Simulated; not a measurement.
Q: Li₂O (anti-fluorite, space group No. 225) is relaxed with the unnamed program at the r²SCAN level (PAW). What lattice parameters of the conventional cell result?

A: a = 4.572 Å.

Q: Is it a metal or does it have a gap at this level?

A: A gap of 5.77 eV, indirect.

Measured, for comparison: gap (eV) 8.00 [temperature not stated; as given in arXiv:1807.05623] against 5.77; a (Å) 4.573 [0 K or low temperature; as given in Alok Shukla, Michael Dolg, Peter Fulde et al., The Journal of Chemical Physics (1998), arXiv:cond-mat/9803380] against 4.572. The calculation is for a static lattice.

Space group Fm-3m (anti-fluorite). The r²SCAN relaxation started from a filed rhombohedral cell (a = 3.624 Å, c = 7.97 Å in hexagonal axes) and ended cubic. The volume moved by -21 % from the start of the relaxation.

Potentials: the later of the program's two PAW sets.
